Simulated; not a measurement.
System: 1T (CdI2-type) ZrS₂. Method: HSE06 (PAW).

Numerical settings: plane-wave cutoff 500 eV, 6×6×4 k mesh (along the axes of the cell as run), gaussian smearing 0.02 eV, scalar-relativistic PAW data made under PBE.

Cell (relaxed at this level):

```cif
data_S2Zr
_chemical_formula_sum 'Zr1 S2'
_space_group_name_H-M_alt 'P 1'
_space_group_IT_number 1
_cell_length_a 3.67960
_cell_length_b 3.67960
_cell_length_c 6.59545
_cell_angle_alpha 90.000
_cell_angle_beta 90.000
_cell_angle_gamma 120.000
loop_
_space_group_symop_operation_xyz
  'x, y, z'
loop_
_atom_site_label
_atom_site_type_symbol
_atom_site_fract_x
_atom_site_fract_y
_atom_site_fract_z
_atom_site_occupancy
Zr1 Zr 0.00000 0.00000 0.00000 1
S1 S 0.66667 0.33333 0.78292 1
S2 S 0.33333 0.66667 0.21708 1
```

Task: What does this level give for the band gap?

Result: 
* **band gap**: 1.98 eV (on the SCF k mesh)

Measured, for comparison: band gap 1.7 eV (temperature not stated, not corrected to a static lattice, fundamental, indirect, our sources range from 1.68 to 1.78; as tabulated in Rybak et al. (2022), arXiv:2210.12074).

Note: the cell comes from a level without a dispersion term, which matters for the spacing of layers, chains or molecules; the cell has widely spaced layers and the level no dispersion term, so their spacing and the moduli can rest on weak binding.

Spin–orbit coupling is not included.

The computed numbers hold no vibrational or temperature effects.

The result took about 13 core-minutes (a rough figure).

The program is an electronic-structure code.
